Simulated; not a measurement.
# Bulk modulus B0 of skutterudite CoSb3: levels of theory against measurement

Reference value: 95 ± 5 GPa (measured, room temperature, not corrected to a static lattice, sources range from 85.0 to 95.0; as tabulated in Alexeev et al. (2016), arXiv:1601.07731).

### Question
Put these levels in order of the bulk modulus B0 that they give for skutterudite CoSb3, smallest first: LDA, PBE, PBEsol.

### Answer
PBE (84.7 GPa), PBEsol (96.8 GPa), LDA (103 GPa)

Unless a cell is named, each level is at its own relaxed cell (LDA 22.14, PBE 23.68, PBEsol 22.67 Å³/atom).

Differences against the reference: LDA +8.4 %, PBE -10.8 %, PBEsol +1.9 %.

The measured value isn't corrected to a static lattice, so vibrations enter the comparison. A static lattice is as a rule stiffer than a warm one, by over a tenth in soft solids. The crystal itself was run without spin with PBEsol, PBE, LDA. Each level is taken at its own relaxed cell. The program's density-functional and Hartree–Fock values are scalar-relativistic unless marked +SOC, with PAW data made under PBE.

Differences are worked out from the printed values.
